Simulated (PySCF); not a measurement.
**1-fluorobutane: NMR shifts and electronic excitations at several levels of theory**

Aim: compute the NMR shifts and electronic excitations of 1-fluorobutane (`CCCCF`) at several levels, and see how far they spread and what each costs.

Computed with PySCF 2.14.0, with density-fitted response routines of our own, on a single molecule in the gas phase. Atoms count from 0, in the outputs and in this text.

**Experimental background.**

From NIST CCCBDB Release 22 (SRD 101), experimental dipoles, for the gas: dipole moment 1.81 D.

The results are compared with them further down.

## Step 1: Starting geometry

14 atoms, charge 0, multiplicity 1; geometry from: GFN2-xTB. The atoms were then displaced at random by about 0.01 Å, so the start is not that level's minimum.

Bonds of the start (Å): C0–C1 1.49, C1–C2 1.52, C2–C3 1.57, C3–F4 1.36, C0–H5 1.08, C0–H6 1.11, C0–H7 1.08, C1–H8 1.12, C1–H9 1.09, C2–H10 1.08, C2–H11 1.09, C3–H12 1.06, C3–H13 1.09.

## Step 2: Optimising the geometry at PBE0-D3(BJ)/def2-TZVP

What the job is given:

```
{"job": {"xc": "PBE0", "basis": "def2-TZVP", "d3": "d3bj", "grid": 2, "shake": 0.01, "kind": "geom"}, "charge": 0, "multiplicity": 1}
C     -1.926890    -0.067440    -0.087880
C     -0.554030    -0.223290     0.482260
C      0.510620     0.179040    -0.529320
C      1.965080     0.015950     0.044220
F      2.135570     0.879810     1.080160
H     -2.082510    -0.659890    -0.977100
H     -2.106830     0.992470    -0.376010
H     -2.683910    -0.317160     0.636190
H     -0.443150     0.400000     1.400500
H     -0.405040    -1.264880     0.783630
H      0.444990    -0.435510    -1.411270
H      0.398200     1.226700    -0.800400
H      2.670970     0.249380    -0.709840
H      2.069780    -0.990280     0.457110
```

The run is started by

```sh
$ OMP_NUM_THREADS=2 python probes_run.py task.json out
```

The driver reads the jobs from task.json and runs them one after another.

Log:

```text
step   0  E = -257.49787597  max force = 0.051223
step   1  E = -257.50169891  max force = 0.007798
step   2  E = -257.50309903  max force = 0.002053
step   3  E = -257.50327514  max force = 0.000698
step   4  E = -257.50332328  max force = 0.000444
step   5  E = -257.50336035  max force = 0.000732
step   6  E = -257.50338902  max force = 0.000608
step   7  E = -257.50339718  max force = 0.000224
optimisation converged
```

It took 5 min on 2 threads of Intel Xeon at 2.50GHz, shared host; peak memory 1.1 GiB.

Along the way:

```
step  energy from step 0 (eV)  largest force component (eV/Å)
   0                   0.0000                          2.6340
   1                  -0.1040                          0.4010
   2                  -0.1421                          0.1056
   3                  -0.1469                          0.0359
   4                  -0.1482                          0.0228
   5                  -0.1492                          0.0376
   6                  -0.1500                          0.0313
   7                  -0.1502                          0.0115
```

Distances of close pairs at the start and the end, largest changes first:

```
  bond  before (Å)  after (Å)  change (Å)
 C2–C3       1.572      1.506      -0.066
C3–H12       1.059      1.094      +0.035
 C3–F4       1.360      1.388      +0.028
 C0–C1       1.495      1.518      +0.023
 C1–H8       1.115      1.094      -0.022
C2–H10       1.077      1.097      +0.020
 C0–H6       1.113      1.093      -0.020
 C0–H7       1.077      1.092      +0.015
```

The next job starts from the end point, and lists it.

```
                         at the end point                 value
  point group (found at 0.08 Å tolerance)                    C1
rotational constants (GHz, main isotopes)  12.731, 2.348, 2.171
                        dipole moment (D)                  1.75
```

## Step 3: Shielding tensors: PBE0/pcSseg-2

What the job is given:

```
{"job": {"kind": "nmr", "xc": "PBE0", "basis": "pcSseg-2"}, "charge": 0, "multiplicity": 1}
C     -1.872523    -0.471018     0.251022
C     -0.422028    -0.192663     0.601766
C      0.422740     0.138866    -0.617557
C      1.860271     0.444441    -0.287417
F      1.943032     1.583008     0.501429
H     -1.958561    -1.311417    -0.443513
H     -2.335259     0.397636    -0.225444
H     -2.459621    -0.712747     1.139526
H     -0.363457     0.637178     1.311796
H      0.010261    -1.062242     1.110744
H      0.414023    -0.703626    -1.320162
H     -0.005763     0.994284    -1.151153
H      2.449471     0.629693    -1.190698
H      2.321460    -0.374417     0.275076
```

Level: GIAO PBE0/pcSseg-2 NMR shielding, non-relativistic, gas phase.

Log:

```text
coarse grid: 11016 points
cycle   1  E = -257.4365234231  dE =  2.870e-01  |g| = 5.429e-01  |ddm| = 2.253e+00
cycle   2  E = -257.3977180272  dE =  3.881e-02  |g| = 7.474e-01  |ddm| = 9.118e-01
cycle   3  E = -257.4940260580  dE = -9.631e-02  |g| = 6.974e-02  |ddm| = 5.599e-01
cycle   4  E = -257.4947105261  dE = -6.845e-04  |g| = 3.135e-02  |ddm| = 5.191e-02
cycle   5  E = -257.4949160775  dE = -2.056e-04  |g| = 5.097e-03  |ddm| = 2.326e-02
cycle   6  E = -257.4949210251  dE = -4.948e-06  |g| = 1.458e-03  |ddm| = 3.836e-03
final grid: 104784 points
cycle   7  E = -257.4975839738  dE = -1.115e-04  |g| = 8.198e-03  |ddm| = 4.755e-02
cycle   8  E = -257.4975762887  dE =  7.685e-06  |g| = 1.024e-02  |ddm| = 1.129e-02
cycle   9  E = -257.4975999073  dE = -2.362e-05  |g| = 9.826e-04  |ddm| = 6.473e-03
cycle  10  E = -257.4976000251  dE = -1.179e-07  |g| = 4.201e-04  |ddm| = 9.162e-04
cycle  11  E = -257.4976000523  dE = -2.718e-08  |g| = 6.169e-05  |ddm| = 2.716e-04
cycle  12  E = -257.4976000530  dE = -6.920e-10  |g| = 2.462e-05  |ddm| = 5.365e-05
converged SCF energy = -257.4976000530

GIAO shielding tensors (ppm)
atom      isotropic    diamagn.    paramagn.     s11        s22        s33       span
  0 C      169.138     238.808     -69.671    158.261    162.175    186.977     28.716
  1 C      161.742     243.521     -81.778    145.486    168.817    170.924     25.438
  2 C      147.298     244.763     -97.465    132.778    144.640    164.474     31.696
  3 C       96.366     233.938    -137.571     58.232     79.794    151.074     92.842
  4 F      417.119     467.326     -50.207    379.266    422.656    449.436     70.170
  5 H       30.683      29.467       1.216     26.824     28.677     36.548      9.724
  6 H       30.662      29.393       1.269     26.658     28.725     36.603      9.946
  7 H       30.265      28.059       2.207     25.800     27.650     37.345     11.545
  8 H       29.620      31.428      -1.809     24.365     30.234     34.261      9.896
  9 H       30.348      31.758      -1.410     25.475     29.695     35.874     10.398
 10 H       30.254      31.846      -1.592     26.128     29.502     35.131      9.003
 11 H       29.765      31.643      -1.878     25.774     29.411     34.110      8.336
 12 H       26.880      27.626      -0.746     22.486     27.345     30.809      8.323
 13 H       27.177      28.884      -1.706     23.065     27.468     30.999      7.934
```

It took 73 s on 2 threads of Intel Xeon at 2.50GHz, shared host; peak memory 2.3 GiB.

The references, computed at this level on geometries of the same kind, shield at (ppm): 1H TMS 31.52, 13C TMS 186.0, 19F CFCl3 174.3. Their shielding less the atom's gives the shift. The references are single molecules in the gas phase, so shifts against H2O, NH3, PH3, H3PO4 or CFCl3 are not on the usual liquid scales and can be off by tens of ppm. Atoms listed in one row are averaged.

```
     atoms                         environment  σ (ppm)  δ (ppm)
        C3                 sp3 CH2 bonded to F     96.4     89.7
        C2                             sp3 CH2    147.3     38.7
        C1                             sp3 CH2    161.7     24.3
        C0                       methyl carbon    169.1     16.9
  H12, H13  hydrogen on an sp3 CH2 bonded to F    27.03     4.49
    H8, H9              hydrogen on an sp3 CH2    29.98     1.54
  H10, H11              hydrogen on an sp3 CH2    30.01     1.51
H5, H6, H7         hydrogen on a methyl carbon    30.54     0.99
        F4           fluorine on an sp3 carbon    417.1   -242.8
```

Charges from the same density, by scheme (e):

```
atoms  Mulliken    IAO  Hirshfeld  ESP fit
   C0     -0.05  -0.43      -0.12    -0.49
   C1     -0.07  -0.26      -0.08     0.29
   C2     -0.05  -0.27      -0.08    -0.12
   C3      0.28   0.04       0.02     0.04
   F4     -0.32  -0.35      -0.13    -0.25
```

Mayer bond orders: C0–C1 0.97, C1–C2 0.96, C2–C3 1.00, C3–F4 0.89.

## Step 4: Excited states and response: PBE0/aug-cc-pVTZ

Same as in step 3 but for these lines:

```diff
@@ -1,2 +1,2 @@
-{"job": {"kind": "nmr", "xc": "PBE0", "basis": "pcSseg-2"}, "charge": 0, "multiplicity": 1}
+{"job": {"kind": "uv", "xc": "PBE0", "basis": "aug-cc-pVTZ", "ip": false, "dynamic": true}, "charge": 0, "multiplicity": 1}
 C     -1.872523    -0.471018     0.251022
```

Level: TDDFT PBE0/aug-cc-pVTZ, vertical, gas phase, core orbitals frozen in the response.

Log:

```text
coarse grid: 11016 points
cycle   1  E = -257.4396786878  dE =  2.894e-01  |g| = 5.351e-01  |ddm| = 7.490e+00
cycle   2  E = -257.4008220776  dE =  3.886e-02  |g| = 7.466e-01  |ddm| = 1.864e+00
cycle   3  E = -257.4959578714  dE = -9.514e-02  |g| = 6.905e-02  |ddm| = 9.010e-01
cycle   4  E = -257.4966117549  dE = -6.539e-04  |g| = 3.363e-02  |ddm| = 1.461e-01
cycle   5  E = -257.4968420613  dE = -2.303e-04  |g| = 5.010e-03  |ddm| = 5.617e-02
cycle   6  E = -257.4968469733  dE = -4.912e-06  |g| = 1.457e-03  |ddm| = 9.214e-03
final grid: 104784 points
cycle   7  E = -257.4914471957  dE = -1.077e-04  |g| = 8.784e-03  |ddm| = 5.470e-01
cycle   8  E = -257.4914381521  dE =  9.044e-06  |g| = 1.106e-02  |ddm| = 3.709e-02
cycle   9  E = -257.4914646408  dE = -2.649e-05  |g| = 1.113e-03  |ddm| = 1.701e-02
cycle  10  E = -257.4914647967  dE = -1.560e-07  |g| = 4.066e-04  |ddm| = 1.828e-03
cycle  11  E = -257.4914648236  dE = -2.684e-08  |g| = 6.513e-05  |ddm| = 6.631e-04
cycle  12  E = -257.4914648244  dE = -7.991e-10  |g| = 2.563e-05  |ddm| = 1.608e-04
converged SCF energy = -257.4914648244

Static polarisability (au): isotropic 53.325, principal 48.649 50.572 60.753

Singlet excitations
state   eV       nm        f      main configurations
  1   8.0474    154.1   0.00173   H->L 0.94
  2   8.2244    150.8   0.00367   H-1->L 0.51, H-2->L 0.42
  3   8.2944    149.5   0.01524   H-2->L 0.50, H-1->L 0.39
  4   8.4254    147.2   0.03887   H->L+1 0.88
  5   8.5507    145.0   0.00623   H->L+2 0.96
  6   8.6412    143.5   0.02264   H-1->L+1 0.44, H->L+3 0.35
  7   8.6616    143.1   0.03363   H->L+3 0.51, H-1->L+1 0.38
  8   8.6975    142.6   0.01490   H-2->L+1 0.84
  9   8.7196    142.2   0.11347   H-1->L+2 0.89
 10   8.7709    141.4   0.01283   H-2->L+2 0.91

Triplet excitations (Tamm-Dancoff, eV): 7.9261 8.0582 8.1177 8.2756
```

Wall time 2.6 min (2 threads of Intel Xeon at 2.50GHz, shared host); peak memory 2 GiB.

The orbitals next to the gap, with their largest atomic shares:

```
orbital     eV                        atoms
 HOMO−3  -9.94    C0 18 %, F4 18 %, C1 15 %
 HOMO−2  -9.33    C1 26 %, C0 15 %, C2 14 %
 HOMO−1  -9.27    F4 20 %, C3 18 %, C2 17 %
   HOMO  -9.09    C3 20 %, F4 18 %, C2 14 %
   LUMO  -0.05  H10 16 %, H5 14 %, H12 10 %
 LUMO+1   0.25   H7 20 %, H12 20 %, H6 12 %
 LUMO+2   0.36    H9 16 %, C2 12 %, C3 12 %
```

With each of the 10 states as a Gaussian band of 0.4 eV half-width at 1/e, the curve within the window shown has maxima at 144 nm (ε 9,500) L/(mol cm). Beyond the last state computed it falls off for lack of states. The curve at chosen wavelengths:

```
 nm  ε (L/mol/cm)
137          3619
138          4809
139          6056
140          7250
142          9029
143          9446
144          9503
145          9218
146          8648
147          7866
149          5995
150          5047
151          4158
152          3358
153          2662
154          2073
156          1197
157           888
158           649
159           468
160           332
161           232
163           109
164            73
165            48
166            32
```

Further results of this job:

```
           property  computed  measured
  dipole moment (D)      1.79      1.81
polarisability (Å³)      7.90         –
 HOMO–LUMO gap (eV)      9.03         –
      −ε(HOMO) (eV)      9.09         –
C6 with itself (au)      1306         –
```

Measured: gas; NIST CCCBDB Release 22 (SRD 101), experimental dipoles.

## Step 5: Ultraviolet spectrum: CAM-B3LYP/aug-cc-pVTZ

Same as in step 4 but for these lines:

```diff
@@ -1,2 +1,2 @@
-{"job": {"kind": "uv", "xc": "PBE0", "basis": "aug-cc-pVTZ", "ip": false, "dynamic": true}, "charge": 0, "multiplicity": 1}
+{"job": {"kind": "uv", "xc": "CAM-B3LYP", "basis": "aug-cc-pVTZ", "ip": false, "dynamic": false}, "charge": 0, "multiplicity": 1}
 C     -1.872523    -0.471018     0.251022
```

Level: TDDFT CAM-B3LYP/aug-cc-pVTZ, vertical, gas phase, core orbitals frozen in the response.

Log:

```text
coarse grid: 11016 points
cycle   1  E = -257.6187532710  dE =  4.084e-01  |g| = 5.383e-01  |ddm| = 7.654e+00
cycle   2  E = -257.6040449325  dE =  1.471e-02  |g| = 6.805e-01  |ddm| = 1.644e+00
cycle   3  E = -257.6712180827  dE = -6.717e-02  |g| = 5.363e-02  |ddm| = 7.168e-01
cycle   4  E = -257.6716060339  dE = -3.880e-04  |g| = 2.658e-02  |ddm| = 1.212e-01
cycle   5  E = -257.6717566979  dE = -1.507e-04  |g| = 4.448e-03  |ddm| = 5.156e-02
cycle   6  E = -257.6717609984  dE = -4.301e-06  |g| = 7.295e-04  |ddm| = 8.083e-03
final grid: 104784 points
cycle   7  E = -257.6698335243  dE = -7.643e-05  |g| = 5.477e-03  |ddm| = 4.079e-01
cycle   8  E = -257.6698328158  dE =  7.085e-07  |g| = 6.136e-03  |ddm| = 3.109e-02
cycle   9  E = -257.6698390757  dE = -6.260e-06  |g| = 6.493e-04  |ddm| = 7.945e-03
cycle  10  E = -257.6698391224  dE = -4.679e-08  |g| = 2.960e-04  |ddm| = 1.634e-03
cycle  11  E = -257.6698391394  dE = -1.695e-08  |g| = 2.958e-05  |ddm| = 6.685e-04
cycle  12  E = -257.6698391396  dE = -1.895e-10  |g| = 1.014e-05  |ddm| = 9.451e-05
converged SCF energy = -257.6698391396

Static polarisability (au): isotropic 52.926, principal 48.594 50.352 59.832

Singlet excitations
state   eV       nm        f      main configurations
  1   8.3382    148.7   0.00352   H->L 0.78
  2   8.4878    146.1   0.00560   H-1->L 0.46, H-2->L 0.30
  3   8.5869    144.4   0.01160   H-2->L 0.42, H-1->L 0.24, H-1->L+1 0.11
  4   8.7382    141.9   0.04215   H->L+1 0.59, H-3->L 0.12
  5   8.8970    139.4   0.00884   H->L+2 0.79
  6   8.9099    139.2   0.00823   H->L+3 0.54
  7   9.0174    137.5   0.02416   H-1->L+1 0.43, H-3->L 0.10, H-2->L 0.09
  8   9.0349    137.2   0.04598   H-1->L+2 0.24, H-2->L+1 0.22, H-1->L+3 0.13
  9   9.0518    137.0   0.11958   H-1->L+2 0.46, H-2->L+1 0.18, H-2->L+2 0.10
 10   9.0960    136.3   0.04475   H-2->L+2 0.19, H-2->L+1 0.19, H-2->L+3 0.16

Triplet excitations (Tamm-Dancoff, eV): 8.2006 8.3140 8.4094 8.5632
```

Run time: 3.2 min. Hardware: 2 threads of Intel Xeon at 2.50GHz, shared host; peak memory 2.2 GiB.

This run: HOMO -10.56 eV, LUMO 0.27 eV; lowest singlet 8.34 eV.

## Step 6: TDDFT and polarisability: wB97X-D/aug-cc-pVTZ

Same as in step 5 but for these lines:

```diff
@@ -1,2 +1,2 @@
-{"job": {"kind": "uv", "xc": "CAM-B3LYP", "basis": "aug-cc-pVTZ", "ip": false, "dynamic": false}, "charge": 0, "multiplicity": 1}
+{"job": {"kind": "uv", "xc": "wB97X-D", "basis": "aug-cc-pVTZ", "ip": true, "dynamic": false}, "charge": 0, "multiplicity": 1}
 C     -1.872523    -0.471018     0.251022
```

Method: TDDFT wB97X-D/aug-cc-pVTZ, vertical, gas phase, core orbitals frozen in the response.

Log:

```text
coarse grid: 11016 points
cycle   1  E = -257.6602818591  dE =  4.484e-01  |g| = 5.319e-01  |ddm| = 8.210e+00
cycle   2  E = -257.6578066181  dE =  2.475e-03  |g| = 6.198e-01  |ddm| = 2.371e+00
cycle   3  E = -257.7115417596  dE = -5.374e-02  |g| = 4.320e-02  |ddm| = 6.497e-01
cycle   4  E = -257.7118332575  dE = -2.915e-04  |g| = 2.088e-02  |ddm| = 1.327e-01
cycle   5  E = -257.7119270930  dE = -9.384e-05  |g| = 4.034e-03  |ddm| = 7.085e-02
cycle   6  E = -257.7119309409  dE = -3.848e-06  |g| = 6.149e-04  |ddm| = 1.300e-02
final grid: 104784 points
cycle   7  E = -257.7065322851  dE = -2.420e-04  |g| = 8.868e-03  |ddm| = 6.167e-01
cycle   8  E = -257.7065318652  dE =  4.199e-07  |g| = 9.727e-03  |ddm| = 5.537e-02
cycle   9  E = -257.7065442768  dE = -1.241e-05  |g| = 6.494e-04  |ddm| = 1.100e-02
cycle  10  E = -257.7065443502  dE = -7.344e-08  |g| = 2.978e-04  |ddm| = 4.778e-03
cycle  11  E = -257.7065443712  dE = -2.102e-08  |g| = 5.088e-05  |ddm| = 8.394e-04
cycle  12  E = -257.7065443721  dE = -8.283e-10  |g| = 8.617e-06  |ddm| = 3.014e-04
converged SCF energy = -257.7065443721

Static polarisability (au): isotropic 52.913, principal 48.579 50.354 59.805

Singlet excitations
state   eV       nm        f      main configurations
  1   8.4629    146.5   0.00532   H->L 0.68
  2   8.6022    144.1   0.00576   H-2->L 0.41, H-1->L 0.25
  3   8.6971    142.6   0.01287   H-1->L 0.34, H-2->L 0.25, H-1->L+1 0.11
  4   8.8519    140.1   0.04050   H->L+1 0.52, H-3->L 0.13
  5   8.9865    138.0   0.01977   H->L+2 0.72
  6   9.0190    137.5   0.01049   H->L+3 0.48, H->L+7 0.10
  7   9.1065    136.1   0.13302   H-1->L+2 0.62, H-2->L+2 0.13
  8   9.1363    135.7   0.03560   H-1->L+1 0.24, H-2->L+1 0.18, H-2->L+3 0.11
  9   9.1569    135.4   0.01845   H-1->L+3 0.17, H-2->L+1 0.14
 10   9.1880    134.9   0.02928   H-2->L+2 0.40, H-1->L+1 0.11, H-2->L+1 0.09

Triplet excitations (Tamm-Dancoff, eV): 8.3460 8.4835 8.5382 8.7057
Vertical ionisation energy (delta-SCF) = 11.3704 eV
```

It took 20 min on 2 threads of Intel Xeon at 2.50GHz, shared host; peak memory 2.8 GiB.

This run: HOMO -10.99 eV, LUMO 0.87 eV; lowest singlet 8.46 eV.

## Step 7: Side by side: electronic excitations

Excitations and ground-state properties, with basis size and wall time:

```
                  run  lowest singlet (eV)  brightest (eV)      f  gap (eV)  α (Å³)  μ (D)  functions     time
     PBE0/aug-cc-pVTZ                 8.05            8.72  0.113      9.03    7.90   1.79        437  2.6 min
CAM-B3LYP/aug-cc-pVTZ                 8.34            9.05  0.120     10.82    7.84   1.86        437  3.2 min
  wB97X-D/aug-cc-pVTZ                 8.46            9.11  0.133     11.86    7.84   1.80        437   20 min
```

Measured dipole: 1.81 D (gas; NIST CCCBDB Release 22 (SRD 101), experimental dipoles).

## Step 8: Outcome

| quantity | value |
| --- | --- |
| point group | C1 |
| rotational constants (main isotopes) | 12.73, 2.35, 2.17 GHz |
| 13C shifts against TMS (PBE0/pcSseg-2) | 89.7, 38.7, 24.3, 16.9 ppm |
| 1H shifts against TMS (PBE0/pcSseg-2, means over atoms taken as alike) | 4.49, 1.54, 1.51, 0.99 ppm |
| 19F shifts against CFCl3 (PBE0/pcSseg-2) | -242.8 ppm |
| lowest singlet (PBE0/aug-cc-pVTZ) | 8.05 eV (154 nm), f = 0.002 |
| brightest single state of those computed | state 9, 8.72 eV, f = 0.113 |
| lowest triplet | 7.93 eV |
| range of the lowest singlet | 8.05 to 8.46 eV |

Single values in the summary come from the first run of each kind that ended normally (PBE0/pcSseg-2; PBE0/aug-cc-pVTZ), which need not be the best level. Over 7 steps the energy fell by 0.150 eV; of the close pairs, C2–C3 changed most, 1.572 to 1.506 Å. The most deshielded hydrogen is H12, H13 (mean) (hydrogen on an sp3 CH2 bonded to F), at 4.49 ppm: its carbon carries F, which withdraws density. At PBE0/pcSseg-2: The largest span, 93 ppm, is at C3, where the paramagnetic term is -138 ppm. The first singlet state (HOMO→LUMO 0.94) lies at 8.05 eV and is weak; of the 10 states computed, the strongest absorption comes from states 8 to 9 together at 8.72 eV. The lowest triplet lies 0.12 eV below the lowest singlet (triplets in Tamm-Dancoff, singlets in full TDDFT). The dipole moment, 1.79 D, compares with 1.81 D measured (one conformer here). The lowest singlet runs from 8.05 eV (PBE0/aug-cc-pVTZ) to 8.46 eV (wB97X-D/aug-cc-pVTZ), while the orbital gap spans 9.03 to 11.86 eV: the excitation energy moves far less from run to run than the orbital gap does. The lowest state need not be the same one in every run. For the measured dipole, wB97X-D/aug-cc-pVTZ misses least (0.01 D, 20 min) and CAM-B3LYP/aug-cc-pVTZ most (0.05 D, 3.2 min); the quickest, PBE0/aug-cc-pVTZ, misses by 0.02 D in 2.6 min. One molecule ranks no method: errors cancel, and vibration and temperature are missing from all runs.
